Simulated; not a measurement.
# C2F+ (triplet): correlated methods under varied settings

Aim: run C2F+ (triplet) at one geometry under a spread of methods and options, and see what each costs and gives.

Method: the settings change from run to run; program: unnamed code, Gaussian basis.

27 further runs of the same task are left out: 6 for a known fault of the program, 11 that didn't finish, 10 set aside as unsound or not needed.

## (1) The geometry

The geometry is a PBE0/def2-TZVP stationary point (not a proven minimum) of the parent state, kept for this charge and spin.

3 atoms, charge 1, spin multiplicity 3.

Atoms are counted from 1 here; the program's logs count them from 0.

Bond lengths: C1–C2 1.444 Å, C2–F3 1.292 Å. Angles: C1–C2–F3 117.8°.

Coordinates:

```xyz
3
C2F
C     0.00000   -0.23065    1.38243
C     0.00000    0.50398    0.13872
F     0.00000   -0.17280   -0.96166
```

## (2) CASCI(2,7)/6-31G

Contents of in.yaml:

```yaml
crystal:
  periodic: [false, false, false]
  atoms:
    - {symbol: C, position_ang: [0.000000, -0.230648, 1.382426]}
    - {symbol: C, position_ang: [0.000000, 0.503978, 0.138719]}
    - {symbol: F, position_ang: [0.000000, -0.172798, -0.961661]}
basis:
  gaussian: {orbitals: 6-31G}
total_charge: 1
magnetization: {spin_polarized: false, initial_magnetization: 2}
correlation: {active_space: {window: {electrons: 2, orbitals: 7}, fixed_orbitals: true}}
accuracy: high
output: {forces: true}
```

Launch:

```console
$ dft run in.yaml --threads 1 --pin off --events-out ev --progress --plain --max-ram 2393MiB
```

The log of the run:

```text
Functional definition: HF
  name "HF"
  cite "Fock, Z. Phys. 61, 126 (1930) doi:10.1007/BF01340294"
  parent pbe
  exchange = exact_x
  correlation = 0
603 factors; integrals over basis functions are off by at most 3.7e-9 eV
mean field evaluation 1: about -4742.9015 eV, gradient 4.5e1 eV
mean field evaluation 2: about -4743.1237 eV, gradient 4.5e1 eV
mean field evaluation 4: about -4747.5149 eV, gradient 5.5e0 eV
mean field evaluation 8: about -4747.8855 eV, gradient 1.8e0 eV
mean field evaluation 16: about -4748.2028 eV, gradient 3.0e-1 eV
mean field evaluation 32: about -4734.4661 eV, gradient 2.6e1 eV
mean field evaluation 64: about -4747.7096 eV, gradient 2.1e-4 eV
mean field evaluation 96: about -4745.1098 eV, gradient 2.0e1 eV
mean field evaluation 128: about -4747.2474 eV, gradient 2.4e0 eV
mean field -4748.20473968 eV, -174.4933057346 hartree, gradient 1.8e-8 eV, S^2 2.000000; 8 other end points of the search recorded, 0 dependent functions left out
reference -4748.20473968 eV, -174.4933057346 hartree; 11, 9 occupied and 16, 18 virtual orbitals, 603 factors
state -4748.33344791 eV, -174.4980356746 hartree
the calculation of the forces begins
Total energy: -4748.33344791 eV, -174.4980356746 hartree
Atom 0 at     0.000000    -0.230648     1.382426 Å, force     0.000000     0.866493     0.357916 eV/Å
Atom 1 at     0.000000     0.503978     0.138719 Å, force    -0.000000    -1.989460    -0.202906 eV/Å
Atom 2 at     0.000000    -0.172798    -0.961661 Å, force     0.000000     1.122967    -0.155010 eV/Å
Dipole moment:    -0.000000     0.307964     0.553173 e Å
```

It took 0.87 s on 1 thread of Arm Neoverse V1, shared host.

From the report: 24 determinants; active occupations 0.99, 0.99, 0.01, 0.01, 0.00, 0.00, 0.00.

## (3) MRCISD+Q(8,5)/STO-3G

Contents of in.yaml:

```yaml
crystal:
  periodic: [false, false, false]
  atoms:
    - {symbol: C, position_ang: [0.000000, -0.230648, 1.382426]}
    - {symbol: C, position_ang: [0.000000, 0.503978, 0.138719]}
    - {symbol: F, position_ang: [0.000000, -0.172798, -0.961661]}
basis:
  gaussian: {orbitals: STO-3G, fitting: {mean_field: def2-universal-jkfit}, point_charges: [{charge: 0.50, position_ang: [3.948, 0.609, 0.581]}]}
total_charge: 1
magnetization: {spin_polarized: false, initial_magnetization: 2}
correlation: {method: fic_mrcisd_q, electrons: outside_noble_gas, active_space: {window: {electrons: 8, orbitals: 5}}}
```

Launched as before.

The log of the run, shortened:

```text
Functional definition: HF
  name "HF"
  cite "Fock, Z. Phys. 61, 126 (1930) doi:10.1007/BF01340294"
  parent pbe
[...]
227 factors; integrals over basis functions are off by at most 5.8e-3 eV
[...]
mean field -4686.85106147 eV, -172.2385996471 hartree, gradient 2.4e-6 eV, S^2 2.000000; 4 other end points of the search recorded, 0 dependent functions left out
reference -4686.85106147 eV, -172.2385996471 hartree; 11, 9 occupied and 4, 6 virtual orbitals, 227 factors
state -4686.92740919 eV, -172.2414053742 hartree
contracted CI cycle   1: correlation 0.00000000 eV, 0.0000000000 hartree, residual 1.31e1 eV
contracted CI cycle   2: correlation -3.39103261 eV, -0.1246181500 hartree, residual 3.44e0 eV
contracted CI cycle   3: correlation -3.73281001 eV, -0.1371782377 hartree, residual 1.43e0 eV
contracted CI cycle   4: correlation -3.79637242 eV, -0.1395141132 hartree, residual 7.68e-1 eV
[...]
contracted CI cycle   6: correlation -3.82116071 eV, -0.1404250658 hartree, residual 2.35e-1 eV
contracted CI cycle   7: correlation -3.82264193 eV, -0.1404794998 hartree, residual 1.13e-1 eV
contracted CI cycle   8: correlation -3.82295451 eV, -0.1404909870 hartree, residual 5.85e-2 eV
contracted CI cycle   9: correlation -3.82303512 eV, -0.1404939495 hartree, residual 2.78e-2 eV
contracted CI cycle  10: correlation -3.82305420 eV, -0.1404946505 hartree, residual 1.41e-2 eV
contracted CI cycle  11: correlation -3.82305950 eV, -0.1404948451 hartree, residual 6.97e-3 eV
contracted CI cycle  12: correlation -3.82306075 eV, -0.1404948911 hartree, residual 3.28e-3 eV
contracted CI cycle  13: correlation -3.82306099 eV, -0.1404949000 hartree, residual 1.40e-3 eV
contracted CI cycle  14: correlation -3.82306103 eV, -0.1404949015 hartree, residual 6.00e-4 eV
state -4686.92740919 eV, -172.2414053742 hartree; corrected -4691.28470084 eV, -172.4015328889 hartree
WARN: 1 active orbitals are nearly empty or full. The corrections depend on them more than the energy does, and are more stable in an active space without them
Total energy: -4691.28470084 eV, -172.4015328889 hartree
```

It took 0.45 s on 1 thread of Arm Neoverse V1, shared host.

From the report: 25 determinants; active occupations 2.00, 2.00, 2.00, 1.00, 1.00. The report marks this result as in doubt.

## (4) CCSDT on UHF/STO-3G

Contents of in.yaml:

```yaml
crystal:
  periodic: [false, false, false]
  atoms:
    - {symbol: C, position_ang: [0.000000, -0.230648, 1.382426]}
    - {symbol: C, position_ang: [0.000000, 0.503978, 0.138719]}
    - {symbol: F, position_ang: [0.000000, -0.172798, -0.961661]}
basis:
  gaussian: {orbitals: STO-3G}
total_charge: 1
magnetization: {spin_polarized: true, initial_magnetization: 2}
correlation: {method: ccsdt, electrons: outside_noble_gas, diis_vectors: 12}
output: {forces: true}
```

Launched as before.

The log of the run, shortened:

```text
Functional definition: HF
  name "HF"
  cite "Fock, Z. Phys. 61, 126 (1930) doi:10.1007/BF01340294"
  parent pbe
[...]
250 factors; integrals over basis functions are off by at most 2.9e-8 eV
[...]
mean field -4689.53608650 eV, -172.3372724971 hartree, gradient 2.0e-6 eV, S^2 2.793923; 3 other end points of the search recorded, 0 dependent functions left out
determinant -4689.53608650 eV, -172.3372724971 hartree, with singles and doubles -4693.09301607 eV, -172.4679872477 hartree
determinant -4689.31750536 eV, -172.3292397883 hartree, with singles and doubles -4693.20057939 eV, -172.4719401271 hartree
determinant -4689.53608650 eV, -172.3372724971 hartree, with singles and doubles -4693.38034996 eV, -172.4785465735 hartree
determinant -4689.31750536 eV, -172.3292397883 hartree, with singles and doubles -4693.38111378 eV, -172.4785746433 hartree
determinant -4688.41203594 eV, -172.2959644011 hartree, with singles and doubles -4693.38613832 eV, -172.4787592919 hartree
3 core orbitals not correlated: weight in the atoms' cores, before any rotation towards them, 1.000 or more for the frozen orbitals, at most 0.000 for the correlated occupied ones
reference -4689.53608650 eV, -172.3372724971 hartree; 8, 6 occupied and 4, 6 virtual orbitals, 250 factors
second order -2.58725073 eV of doubles, -0.00000000 eV of singles
cycle   1  -2.83048597 eV  change   -2.4e-1 eV  update   1.3e-1
[...]
cycle  38  -4.29534645 eV  change   -9.8e-7 eV  update   2.8e-7
[...]
Total energy: -4693.83143295 eV, -172.4951235675 hartree
Atom 0 at     0.000000    -0.230648     1.382426 Å, force     0.000000     0.802641     1.378231 eV/Å
Atom 1 at     0.000000     0.503978     0.138719 Å, force    -0.000000    -1.356986     0.691497 eV/Å
Atom 2 at     0.000000    -0.172798    -0.961661 Å, force    -0.000000     0.554345    -2.069728 eV/Å
Dipole moment:     0.000000     0.059315     0.298548 e Å
```

Wall time 3 s (1 thread of Arm Neoverse V1, shared host).

From the report: ⟨S²⟩ of the determinant 2.794 (pure triplet: 2.00); correlation -4.2953 eV; T1 0.109; largest double amplitude 0.30. The determinant is far from a pure spin state, so its energy mixes those of several spin states (harmless only where they are near-degenerate, as at dissociation).

## (5) BCCD(T) on ROHF/cc-pVDZ

Contents of in.yaml:

```yaml
crystal:
  periodic: [false, false, false]
  atoms:
    - {symbol: C, position_ang: [0.000000, -0.230648, 1.382426]}
    - {symbol: C, position_ang: [0.000000, 0.503978, 0.138719]}
    - {symbol: F, position_ang: [0.000000, -0.172798, -0.961661]}
basis:
  gaussian: {orbitals: cc-pVDZ}
total_charge: 1
magnetization: {spin_polarized: false, initial_magnetization: 2}
correlation: {method: bccd_t, electrons: outside_noble_gas}
scf: {lower_state_search: off}
```

Launched as before.

The log of the run, shortened:

```text
Functional definition: HF
  name "HF"
  cite "Fock, Z. Phys. 61, 126 (1930) doi:10.1007/BF01340294"
  parent pbe
[...]
394 factors; integrals over basis functions are off by at most 1.2e-3 eV
[...]
mean field -4750.54847589 eV, -174.5794364515 hartree, gradient 2.2e-6 eV, S^2 2.000000; 0 other end points of the search recorded, 0 dependent functions left out
3 core orbitals not correlated: weight in the atoms' cores, before any rotation towards them, 1.000 or more for the frozen orbitals, at most 0.000 for the correlated occupied ones
reference -4750.54847589 eV, -174.5794364515 hartree; 8, 6 occupied and 31, 33 virtual orbitals, 394 factors
second order -9.52689062 eV of doubles, -0.08673873 eV of singles
cycle   1  -9.98686463 eV  change   -3.7e-1 eV  update   1.2e-1
[...]
cycle  24  -10.81019390 eV  change   -4.8e-6 eV  update   2.9e-6
perturbative correction -0.54535413 eV, -0.0200413945 hartree
Total energy: -4761.90402392 eV, -174.9967451446 hartree
Checks for a lower state left out: stability, starts, cluster_reference, orbital_swaps, neighbouring_geometries, increment
```

It took 2 s on 1 thread of Arm Neoverse V1, shared host.

From the report: correlation -11.3555 eV; largest double amplitude 0.12.

## (6) MRCISD+Q(relaxed)(8,6)/6-31G

Edit in.yaml of step 5 so:

```diff
@@ -7,6 +7,5 @@
 basis:
-  gaussian: {orbitals: cc-pVDZ}
+  gaussian: {orbitals: 6-31G}
 total_charge: 1
 magnetization: {spin_polarized: false, initial_magnetization: 2}
-correlation: {method: bccd_t, electrons: outside_noble_gas}
-scf: {lower_state_search: off}
+correlation: {method: fic_mrcisd_q_relaxed, electrons: outside_noble_gas, active_space: {window: {electrons: 8, orbitals: 6}}}
```

The command is unchanged.

The log of the run, shortened:

```text
Functional definition: HF
  name "HF"
  cite "Fock, Z. Phys. 61, 126 (1930) doi:10.1007/BF01340294"
  parent pbe
[...]
329 factors; integrals over basis functions are off by at most 2.1e-4 eV
[...]
mean field -4748.20437234 eV, -174.4932922348 hartree, gradient 1.7e-6 eV, S^2 2.000000; 8 other end points of the search recorded, 0 dependent functions left out
reference -4748.20437234 eV, -174.4932922348 hartree; 11, 9 occupied and 16, 18 virtual orbitals, 329 factors
state -4749.44236407 eV, -174.5387875921 hartree
contracted CI cycle   1: correlation 0.00000000 eV, 0.0000000000 hartree, residual 2.40e1 eV
contracted CI cycle   2: correlation -5.65255570 eV, -0.2077275905 hartree, residual 4.69e0 eV
contracted CI cycle   3: correlation -6.02900898 eV, -0.2215619934 hartree, residual 1.99e0 eV
contracted CI cycle   4: correlation -6.09403233 eV, -0.2239515573 hartree, residual 7.12e-1 eV
contracted CI cycle   5: correlation -6.10372464 eV, -0.2243077433 hartree, residual 3.50e-1 eV
contracted CI cycle   6: correlation -6.10593996 eV, -0.2243891546 hartree, residual 1.42e-1 eV
contracted CI cycle   7: correlation -6.10632052 eV, -0.2244031400 hartree, residual 6.27e-2 eV
contracted CI cycle   8: correlation -6.10639265 eV, -0.2244057906 hartree, residual 2.90e-2 eV
contracted CI cycle   9: correlation -6.10640828 eV, -0.2244063651 hartree, residual 1.40e-2 eV
contracted CI cycle  10: correlation -6.10641166 eV, -0.2244064895 hartree, residual 6.67e-3 eV
contracted CI cycle  11: correlation -6.10641248 eV, -0.2244065196 hartree, residual 2.92e-3 eV
contracted CI cycle  12: correlation -6.10641263 eV, -0.2244065252 hartree, residual 1.32e-3 eV
contracted CI cycle  13: correlation -6.10641266 eV, -0.2244065264 hartree, residual 6.02e-4 eV
state -4749.44236407 eV, -174.5387875921 hartree; corrected -4756.16725986 eV, -174.7859229540 hartree
Total energy: -4756.16725986 eV, -174.7859229540 hartree
```

It took 2.5 s on 1 thread of Arm Neoverse V1, shared host.

From the report: 225 determinants; active occupations 2.00, 2.00, 1.74, 1.01, 1.00, 0.25.

## (7) CCSD(T) on ROHF/cc-pVDZ

Contents of in.yaml:

```yaml
crystal:
  periodic: [false, false, false]
  atoms:
    - {symbol: C, position_ang: [0.000000, -0.230648, 1.382426]}
    - {symbol: C, position_ang: [0.000000, 0.503978, 0.138719]}
    - {symbol: F, position_ang: [0.000000, -0.172798, -0.961661]}
basis:
  gaussian: {orbitals: cc-pVDZ}
total_charge: 1
magnetization: {spin_polarized: false, initial_magnetization: 2}
correlation: {method: ccsd_t, electrons: all, diis_vectors: 12}
accuracy: high
```

The command is unchanged.

The log of the run, shortened:

```text
Functional definition: HF
  name "HF"
  cite "Fock, Z. Phys. 61, 126 (1930) doi:10.1007/BF01340294"
  parent pbe
[...]
863 factors; integrals over basis functions are off by at most 3.1e-9 eV
[...]
mean field -4750.54856323 eV, -174.5794396613 hartree, gradient 4.0e-8 eV, S^2 2.000000; 3 other end points of the search recorded, 0 dependent functions left out
[...]
determinant -4750.54856323 eV, -174.5794396613 hartree, with singles and doubles -4761.42169803 eV, -174.9790199952 hartree
determinant -4748.58242380 eV, -174.5071853698 hartree, with singles and doubles -4759.19005555 eV, -174.8970086466 hartree
determinant -4748.51116781 eV, -174.5045667604 hartree, with singles and doubles -4759.48902082 eV, -174.9079954178 hartree
reference -4750.54856323 eV, -174.5794396613 hartree; 11, 9 occupied and 31, 33 virtual orbitals, 863 factors
second order -9.67871221 eV of doubles, -0.08732491 eV of singles
cycle   1  -10.88862276 eV  change   -1.5e-2 eV  update   2.0e-2
[...]
cycle  31  -11.03071199 eV  change   9.1e-10 eV  update  5.2e-10
perturbative correction -0.43557972 eV, -0.0160072593 hartree
Total energy: -4762.01485494 eV, -175.0008181095 hartree
```

Run time: 9 s. Hardware: 1 thread of Arm Neoverse V1, shared host.

From the report: correlation -11.4663 eV; T1 0.082; largest double amplitude 0.14.

## (8) All runs side by side

 † marks a result that the program doubts.

```tsv
level	correlated	functions	energy (eV)	time
CASCI(2,7)/6-31G		27	-4748.3334	0.87 s
MRCISD+Q(8,5)/STO-3G (beside a point charge) †	outside noble gas	15	-4691.2847	0.45 s
CCSDT on UHF/STO-3G	outside noble gas	15	-4693.8314	3 s
BCCD(T) on ROHF/cc-pVDZ	outside noble gas	42	-4761.9040	2 s
MRCISD+Q(relaxed)(8,6)/6-31G	outside noble gas	27	-4756.1673	2.5 s
CCSD(T) on ROHF/cc-pVDZ	all	42	-4762.0149	9 s
```

## (9) Summary of results

| quantity | value |
| --- | --- |
| runs | 6 |
| quickest | MRCISD+Q(8,5)/STO-3G (beside a point charge) †, 0.45 s |
| slowest | CCSD(T) on ROHF/cc-pVDZ, 9 s |

What this shows: Total energies in different bases, with other cores or another treatment of relativity can't be set against each other. CCSD(T) on ROHF/cc-pVDZ took 20 times as long as MRCISD+Q(8,5)/STO-3G (beside a point charge) †; the jobs differ in more than the method.
